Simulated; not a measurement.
With the unnamed program at the PBE level (PAW), ZrB₂ in the hexagonal phase (P6/mmm; Zr on 1a, B on 2d) relaxes to a = 3.171 Å, c = 3.542 Å. Its formation energy from the elements is -1.02 eV/atom, with no fitted shifts.

Electronic character: metallic (no gap).

The bulk modulus is 238 GPa.

Measured, for comparison: a (Å) 3.170 [room temperature; as given in Yanhui Zhang, Alessandro Lunghi, Stefano Sanvito, Acta Materialia (2020), arXiv:1911.03307] against 3.171; c (Å) 3.532 [room temperature; as given in Yanhui Zhang, Alessandro Lunghi, Stefano Sanvito, Acta Materialia (2020), arXiv:1911.03307] against 3.542; ΔH_f (eV/atom) -1.11 [room temperature; 298 K; as given in Amanda Wang, Ryan Kingsbury, Matthew McDermott et al., Scientific Reports (2021), doi:10.1038/s41598-021-94550-5] against -1.02. The calculation is for a static lattice.

The cell was relaxed with PBE under the symmetry of its start. The run is not spin-polarised. The references are the lowest solids computed at this level, not always the standard phases. Spin–orbit coupling is left out wherever it is not named.

Potentials: the later of the program's two PAW sets.
